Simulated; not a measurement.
HfC (rock salt, Fm-3m), DFT-r²SCAN with PAW potentials, all energies at zero smearing, with the estimated change up to a 700 eV cutoff added, with one set of potentials and settings (totals compare only within such a set). Cell of 2 atoms (1 Hf, 1 C): -15987.628 eV.

```
element                reference phase  E (eV/atom)
-------  -----------------------------  -----------
Hf       P6_3/mmc, 2 atoms in the cell  -15733.7929
C        P6_3/mmc, 4 atoms in the cell    -251.6688
```

Formation energy per atom, worked out: (-15987.628 − 1×(-15733.7929) − 1×(-251.6688))/2 = -1.083 eV/atom (-105 kJ per mol of atoms), at 0 K, without zero-point energy or fitted corrections.

Measured, for comparison: ΔH_f (eV/atom) -1.17 [room temperature; 298 K; as given in Amanda Wang, Ryan Kingsbury, Matthew McDermott et al., Scientific Reports (2021), doi:10.1038/s41598-021-94550-5] against -1.08. The calculation is for a static lattice.

The cell was relaxed with r²SCAN under the symmetry of its start. No spin polarisation was allowed. The references are the lowest solids computed at this level, not always the standard phases. Spin–orbit coupling is left out wherever it is not named.

Potentials: the earlier of the program's two PAW sets. The files were generated under PBE; for other functionals the program regenerates the frozen cores, and for LDA and PBEsol the local potential too.
